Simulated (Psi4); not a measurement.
# C2H3F (SMILES C=CF): BLYP/def2-TZVP, part 2 of 2

Psi4 1.11. Earlier steps stand in the parts before.

## 3. The triplet: a single-point energy at UBLYP/def2-TZVP

File c2h3f.xyz:

```xyz
6
C2H3F
C     -0.536200     0.076400    -0.442800
C      0.490000    -0.016300     0.376600
F      0.966200    -1.192400     0.795500
H     -1.043900    -0.803300    -0.816600
H     -0.880200     1.054100    -0.749700
H      1.046100     0.817400     0.790700
```

File job.py:

```python
import psi4

psi4.set_memory('1600 MB')
psi4.set_num_threads(1)
psi4.core.set_output_file('psi4.out', False)

with open('c2h3f.xyz') as f:
    atoms = ''.join(f.readlines()[2:])
m = psi4.geometry('0 3\n' + atoms + 'symmetry c1')

options = {'basis': 'def2-TZVP', 'reference': 'uks', 'puream': True, 'e_convergence': 1e-09, 'd_convergence': 1e-08, 'scf_type': 'pk', 'dft_radial_points': 99, 'dft_spherical_points': 590, 'maxiter': 100}
psi4.set_options(options)

e, wfn = psi4.energy('blyp', return_wfn=True)
psi4.oeprop(wfn, 'QUADRUPOLE', 'MULLIKEN_CHARGES', 'DIPOLE')
print('E =', round(e, 9))
for k, v in sorted(psi4.core.scalar_variables().items()):
    print(f'{k:45s} {v:18.10f}')
```

Launch:

```console
$ python job.py
```

psi4.out:

```text
=> Loading Basis Set <=

    Name: DEF2-TZVP
    Role: ORBITAL
    Keyword: BASIS

         ---------------------------------------------------------
                                   SCF
                              UKS Reference
                        1 Threads,   1525 MiB Core
         ---------------------------------------------------------

  ==> Geometry <==

    Molecular point group: c1
    Full point group: C1

    Geometry (in Angstrom), charge = 0, multiplicity = 3:

       Center              X                  Y                   Z               Mass
    ------------   -----------------  -----------------  -----------------  -----------------
         C           -0.903785752632     0.529574403579    -0.736946200306    12.000000000000
         C            0.122414247368     0.436874403579     0.082453799694    12.000000000000
         F            0.598614247368    -0.739225596421     0.501353799694    18.998403162730
         H           -1.411485752632    -0.350125596421    -1.110746200306     1.007825032230
         H           -1.247785752632     1.507274403579    -1.043846200306     1.007825032230
         H            0.678514247368     1.270574403579     0.496553799694     1.007825032230

  Running in c1 symmetry.

  Rotational constants: A =      2.20261  B =      0.35701  C =      0.30722 [cm^-1]
  Rotational constants: A =  66032.71614  B =  10702.89472  C =   9210.08123 [MHz]
  Nuclear repulsion =   67.793297819280994

  Charge       = 0
  Multiplicity = 3
  Electrons    = 24
  Nalpha       = 13
  Nbeta        = 11

  ==> Algorithm <==

  SCF Algorithm Type is PK.
  DIIS enabled.
  MOM disabled.
  Fractional occupation disabled.
  Guess Type is SAD.
  Energy threshold   = 1.00e-09
  Density threshold  = 1.00e-08
  Integral threshold = 1.00e-12

  ==> Primary Basis <==

  Basis Set: DEF2-TZVP
    Blend: DEF2-TZVP
    Number of shells: 45
    Number of basis functions: 111
    Number of Cartesian functions: 126
    Spherical Harmonics?: true
    Max angular momentum: 3

  ==> DFT Potential <==

   => LibXC <=

    Version 7.1.2

   => Composite Functional: BLYP <=

    BLYP GGA Exchange-Correlation Functional

    Deriv               =              1
    GGA                 =           TRUE
    Meta                =          FALSE

    Exchange Hybrid     =          FALSE
    MP2 Hybrid          =          FALSE

   => Exchange Functionals <=

    1.0000     XC_GGA_X_B88

   => Correlation Functionals <=

    1.0000     XC_GGA_C_LYP

   => LibXC Density Thresholds  <==

    XC_GGA_C_LYP:  1.00E-14
    XC_GGA_X_B88:  1.00E-15

   => Molecular Quadrature <=

    Radial Scheme          =       TREUTLER
    Pruning Scheme         =           NONE
    Nuclear Scheme         =       TREUTLER

    Blocking Scheme        =         OCTREE
    BS radius alpha        =              1
    Pruning alpha          =              1
    Radial Points          =             99
    Spherical Points       =            590
    Total Points           =         335941
    Total Blocks           =           2440
    Max Points             =            256
    Max Functions          =            110
    Weights Tolerance      =       1.00E-15

  ==> Integral Setup <==

  Using in-core PK algorithm.
   Calculation information:
      Number of atoms:                   6
      Number of AO shells:              45
      Number of primitives:             78
      Number of atomic orbitals:       126
      Number of basis functions:       111

      Integral cutoff                 1.00e-12
      Number of threads:                 1

  Performing in-core PK
  Using 38644872 doubles for integral storage.
  We computed 513026 shell quartets total.
  Whereas there are 536130 unique shell quartets.

  ==> DiskJK: Disk-Based J/K Matrices <==

    J tasked:                  Yes
    K tasked:                   No
    wK tasked:                  No
    Memory [MiB]:             1029
    Schwarz Cutoff:          1E-12

  Cached 11.1% of DFT collocation blocks in 0.101 [GiB].

  Minimum eigenvalue in the overlap matrix is 1.8363301983E-04.
  Reciprocal condition number of the overlap matrix is 2.6776870998E-05.
    Using symmetric orthogonalization.

  ==> Pre-Iterations <==

  SCF Guess: Superposition of Atomic Densities via on-the-fly atomic UHF (no occupation information).

   -------------------------
    Irrep   Nso     Nmo
   -------------------------
     A        111     111
   -------------------------
    Total     111     111
   -------------------------

  ==> Iterations <==

                        Total Energy        Delta E     RMS |[F,P]|

   @UKS iter SAD:  -177.39376026013528   -1.77394e+02   0.00000e+00
   @UKS iter   1:  -177.18488668044168    2.08874e-01   8.99936e-03 DIIS/ADIIS
   @UKS iter   2:  -176.00490038243504    1.17999e+00   1.48979e-02 DIIS/ADIIS
   @UKS iter   3:  -177.67140977862056   -1.66651e+00   2.06785e-03 DIIS/ADIIS
   @UKS iter   4:  -177.67194400092055   -5.34222e-04   2.01909e-03 DIIS/ADIIS
   @UKS iter   5:  -177.68776817270384   -1.58242e-02   1.37840e-04 DIIS/ADIIS
   @UKS iter   6:  -177.68787189645840   -1.03724e-04   4.31540e-05 DIIS
   @UKS iter   7:  -177.68788134321096   -9.44675e-06   1.88893e-05 DIIS
   @UKS iter   8:  -177.68788322204378   -1.87883e-06   5.64238e-06 DIIS
   @UKS iter   9:  -177.68788338773302   -1.65689e-07   1.18484e-06 DIIS
   @UKS iter  10:  -177.68788339746777   -9.73475e-09   3.16699e-07 DIIS
   @UKS iter  11:  -177.68788339826966   -8.01890e-10   3.51464e-08 DIIS
   @UKS iter  12:  -177.68788339827884   -9.18021e-12   8.64743e-09 DIIS
  Energy and wave function converged.

  ==> Post-Iterations <==

   Electrons on quadrature grid:
      Nalpha   =   12.9999999895 ; deviation = -1.050e-08
      Nbeta    =   10.9999999739 ; deviation = -2.613e-08
      Ntotal   =   23.9999999634 ; deviation = -3.664e-08

   @Spin Contamination Metric:   5.314933863E-03
   @S^2 Expected:                2.000000000E+00
   @S^2 Observed:                2.005314934E+00
   @S   Expected:                1.000000000E+00
   @S   Observed:                1.000000000E+00

    Orbital Energies [Eh]
    ---------------------

    Alpha Occupied:

       1A    -24.312939     2A     -9.971442     3A     -9.924206
       4A     -1.134491     5A     -0.727459     6A     -0.555276
       7A     -0.482186     8A     -0.444838     9A     -0.428535
      10A     -0.374397    11A     -0.329878    12A     -0.279861
      13A     -0.066314

    Alpha Virtual:

      14A      0.039482    15A      0.052515    16A      0.065014
      17A      0.098126    18A      0.160061    19A      0.168146
      20A      0.172976    21A      0.242190    22A      0.245045
      23A      0.265985    24A      0.297271    25A      0.360485
      26A      0.383021    27A      0.406365    28A      0.473395
      29A      0.478949    30A      0.493871    31A      0.594436
      32A      0.601238    33A      0.648280    34A      0.684893
      35A      0.715359    36A      0.808025    37A      0.832295
      38A      0.906189    39A      0.928861    40A      1.025074
      41A      1.035167    42A      1.136845    43A      1.172266
      44A      1.283453    45A      1.291035    46A      1.438254
      47A      1.448081    48A      1.498945    49A      1.586044
      50A      1.637727    51A      1.666477    52A      1.722275
      53A      1.724021    54A      1.825172    55A      1.871264
      56A      1.971254    57A      2.079007    58A      2.107165
      59A      2.202323    60A      2.215718    61A      2.268400
      62A      2.327002    63A      2.387696    64A      2.425834
      65A      2.466663    66A      2.519590    67A      2.625235
      68A      2.648916    69A      2.691505    70A      2.723621
      71A      2.844586    72A      2.849471    73A      2.920233
      74A      2.949546    75A      2.961005    76A      2.967427
      77A      3.039705    78A      3.101329    79A      3.157673
      80A      3.232999    81A      3.258036    82A      3.295424
      83A      3.372576    84A      3.444421    85A      3.514583
      86A      3.671920    87A      3.782406    88A      3.783125
      89A      3.988267    90A      4.058813    91A      4.207776
      92A      4.244859    93A      4.423258    94A      4.504636
      95A      4.745465    96A      5.142973    97A      6.719499
      98A      6.724149    99A      6.829933   100A      6.866010
     101A      7.081527   102A      7.224063   103A      7.301877
     104A      8.142205   105A      8.211404   106A      8.573014
     107A      8.693772   108A      8.807052   109A     21.709104
     110A     22.415198   111A     56.565953

    Beta Occupied:

       1A    -24.307607     2A     -9.958665     3A     -9.911467
       4A     -1.123867     5A     -0.692590     6A     -0.535836
       7A     -0.472919     8A     -0.431507     9A     -0.396421
      10A     -0.366714    11A     -0.322493

    Beta Virtual:

      12A     -0.200605    13A      0.015892    14A      0.043831
      15A      0.059326    16A      0.078623    17A      0.100326
      18A      0.163320    19A      0.189347    20A      0.198103
      21A      0.252733    22A      0.286322    23A      0.287349
      24A      0.302930    25A      0.371411    26A      0.393775
      27A      0.425483    28A      0.486752    29A      0.498637
      30A      0.514062    31A      0.601310    32A      0.617488
      33A      0.689625    34A      0.690388    35A      0.731447
      36A      0.839329    37A      0.847418    38A      0.917549
      39A      0.938239    40A      1.058715    41A      1.068568
      42A      1.145870    43A      1.197225    44A      1.312262
      45A      1.356430    46A      1.461680    47A      1.509485
      48A      1.510961    49A      1.598580    50A      1.655231
      51A      1.671994    52A      1.731178    53A      1.751931
      54A      1.841675    55A      1.892054    56A      1.995077
      57A      2.101555    58A      2.128231    59A      2.218300
      60A      2.237368    61A      2.285856    62A      2.344881
      63A      2.403877    64A      2.478558    65A      2.483073
      66A      2.537168    67A      2.643113    68A      2.702266
      69A      2.702710    70A      2.771575    71A      2.860310
      72A      2.885317    73A      2.975955    74A      2.988206
      75A      3.010644    76A      3.022621    77A      3.062015
      78A      3.121589    79A      3.212893    80A      3.259072
      81A      3.307087    82A      3.363427    83A      3.391410
      84A      3.493347    85A      3.540352    86A      3.683175
      87A      3.804865    88A      3.823581    89A      4.015219
      90A      4.075835    91A      4.267030    92A      4.282996
      93A      4.452542    94A      4.522804    95A      4.762605
      96A      5.157418    97A      6.734369    98A      6.739034
      99A      6.840181   100A      6.877263   101A      7.097482
     102A      7.230645   103A      7.303783   104A      8.163919
     105A      8.233694   106A      8.594762   107A      8.696351
     108A      8.814165   109A     21.727161   110A     22.432995
     111A     56.572398

    Final Occupation by Irrep:
              A
    DOCC [    11 ]
    SOCC [     2 ]
    NA   [    13 ]
    NB   [    11 ]

  @UKS Final Energy:  -177.68788339827884

   => Energetics <=

    Nuclear Repulsion Energy =             67.7932978192809941
    One-Electron Energy =                -377.2959559554738576
    Two-Electron Energy =                 154.2322058491524785
    DFT Exchange-Correlation Energy =     -22.4174311112384821
    Empirical Dispersion Energy =           0.0000000000000000
    VV10 Nonlocal Energy =                  0.0000000000000000
    Total Energy =                       -177.6878833982788422

  UHF NO Occupations:
  HONO-2 :   11  A 1.9988688
  HONO-1 :   12  A 1.0000000
  HONO-0 :   13  A 1.0000000
  LUNO+0 :   14  A 0.0011312
  LUNO+1 :   15  A 0.0007659
  LUNO+2 :   16  A 0.0003087
  LUNO+3 :   17  A 0.0002267

Computation Completed

Properties will be evaluated at   0.000000,   0.000000,   0.000000 [a0]

Properties computed using the SCF density matrix

 Multipole Moments:

 ------------------------------------------------------------------------------------
     Multipole            Electronic (a.u.)      Nuclear  (a.u.)        Total (a.u.)
 ------------------------------------------------------------------------------------

 L = 1.  Multiply by 2.5417464519 to convert [e a0] to [Debye]
 Dipole X            :          2.2457378           -2.4216048           -0.1758670
 Dipole Y            :         -2.6082881            2.9732680            0.3649799
 Dipole Z            :          1.8750845           -2.0273148           -0.1522304
 Magnitude           :                                                    0.4327974

 ------------------------------------------------------------------------------------

	total time  =         21 seconds =       0.35 minutes

Properties will be evaluated at   0.000000,   0.000000,   0.000000 [a0]
OEProp: No title given, name of density matrix used for the following properties is 'SCF alpha density'

 Multipole Moments:

 ------------------------------------------------------------------------------------
     Multipole            Electronic (a.u.)      Nuclear  (a.u.)        Total (a.u.)
 ------------------------------------------------------------------------------------

 L = 1.  Multiply by 2.5417464519 to convert [e a0] to [Debye]
 Dipole X            :          2.2457378           -2.4216048           -0.1758670
 Dipole Y            :         -2.6082881            2.9732680            0.3649799
 Dipole Z            :          1.8750845           -2.0273148           -0.1522304
 Magnitude           :                                                    0.4327974

 L = 2.  Multiply by 1.3450342976 to convert [e a0^2] to [Debye ang]
 Quadrupole XX       :        -57.4172242           43.6583304          -13.7588938
 Quadrupole XY       :         25.6558580          -25.2042437            0.4516143
 Quadrupole XZ       :        -35.0925079           35.5859660            0.4934581
 Quadrupole YY       :        -54.4747519           41.9770224          -12.4977295
 Quadrupole YZ       :         21.7729797          -21.4783509            0.2946288
 Quadrupole ZZ       :        -43.0540188           29.0380007          -14.0160181
 Traceless XX        :         -5.7685592            5.4338792           -0.3346800
 Traceless YY        :         -2.8260869            3.7525713            0.9264843
 Traceless ZZ        :          8.5946461           -9.1864505           -0.5918043

 ------------------------------------------------------------------------------------
  Mulliken Charges: (a.u.)
   Center  Symbol    Alpha    Beta     Spin     Total
       1     C     3.67201  2.58986  1.08215 -0.26186
       2     C     3.42053  2.51204  0.90849  0.06743
       3     F     4.63740  4.50965  0.12776 -0.14705
       4     H     0.41709  0.45473 -0.03764  0.12818
       5     H     0.42007  0.45580 -0.03573  0.12413
       6     H     0.43291  0.47793 -0.04502  0.08916

   Total alpha = 13.00000, Total beta = 11.00000, Total charge = -0.00000
```

On the terminal:

```text
E = -177.687883398
CURRENT ENERGY                                   -177.6878833983
CURRENT REFERENCE ENERGY                         -177.6878833983
DD SOLVATION ENERGY                                 0.0000000000
DFT FUNCTIONAL TOTAL ENERGY                      -177.6878833983
DFT TOTAL ENERGY                                 -177.6878833983
DFT VV10 ENERGY                                     0.0000000000
DFT XC ENERGY                                     -22.4174311112
GRID ELECTRONS ALPHA                               12.9999999895
GRID ELECTRONS BETA                                10.9999999739
GRID ELECTRONS TOTAL                               23.9999999634
NUCLEAR REPULSION ENERGY                           67.7932978193
ONE-ELECTRON ENERGY                              -377.2959559555
PCM POLARIZATION ENERGY                             0.0000000000
PE ENERGY                                           0.0000000000
SCF ITERATION ENERGY                             -177.6878833983
SCF ITERATIONS                                     12.0000000000
SCF TOTAL ENERGY                                 -177.6878833983
TWO-ELECTRON ENERGY                               154.2322058492
XC GRID RADIAL POINTS                              99.0000000000
XC GRID SPHERICAL POINTS                          590.0000000000
XC GRID TOTAL POINTS                           335941.0000000000
```

Wall time 22 s (1 thread of Intel Xeon 6975P-C (Granite Rapids), shared host); peak memory 0.62 GiB.

## 4. What came out

The summary covers parts 1 to 2.

At BLYP/def2-TZVP:

| quantity | value |
| --- | --- |
| singlet: total energy | -177.85917 Eh |
| singlet: dipole moment | 1.24 D |
| singlet: HOMO energy | -6.35 eV |
| singlet: LUMO energy | -0.69 eV |
| singlet: HOMO–LUMO gap | 5.66 eV |
| singlet: largest force on an atom | 1.124 eV/Å |
| triplet: total energy | -177.68788 Eh |
| triplet: dipole moment | 1.10 D |
| triplet: HOMO energy (highest over α and β) | -1.80 eV |
| triplet: ⟨S²⟩ | 2.005 |
| vertical energy of the triplet above the singlet | 4.661 eV |

At this shape the triplet lies 4.66 eV (450 kJ/mol) above the singlet. The largest force (singlet) is 1.12 eV/Å: the shape isn't a stationary point for this species at this level. At BLYP/def2-TZVP: Experiment gives 1.43 D for the dipole moment (NIST CCCBDB), so the computed value is 0.19 D (13 %) too low. Mulliken charges (triplet) run from -0.26 on C1 to +0.13 on H4.
